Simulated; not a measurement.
LaPd3 (Cu3Au type, space group No. 221), the unnamed program at the PBE level (PAW), all energies at zero smearing, with the estimated change up to a 700 eV cutoff added, with one set of potentials and settings (totals compare only within such a set). Cell of 4 atoms (1 La, 3 Pd): -27171.839 eV.

| element | reference phase | E (eV/atom) |
|---|---|---|
| La | P6_3/mmc, 4 atoms in the cell | -6250.0953 |
| Pd | Fm-3m, 1 atoms in the cell | -6972.8544 |

Formation energy per atom, worked out: (-27171.839 − 1×(-6250.0953) − 3×(-6972.8544))/4 = -0.795 eV/atom (-77 kJ per mol of atoms), at 0 K, without zero-point energy or fitted corrections.

Measured, for comparison: ΔH_f (eV/atom) -0.80 [room temperature; 298 K; as given in Amanda Wang, Ryan Kingsbury, Matthew McDermott et al., Scientific Reports (2021), doi:10.1038/s41598-021-94550-5] against -0.80. The calculation is for a static lattice.

Space group Pm-3m (Cu3Au type). The workflow started from an entry of the Crystallography Open Database (COD). Whether it is the stable phase at ambient conditions was not checked. The cell was relaxed with PBE under the symmetry of its start; whether a distortion lowers the energy is not shown. The run is not spin-polarised. The references are the lowest solids computed at this level, not always the standard phases. Scalar-relativistic: spin–orbit coupling is off unless named, which matters more the heavier the elements.

Potentials: the later of the program's two PAW sets.
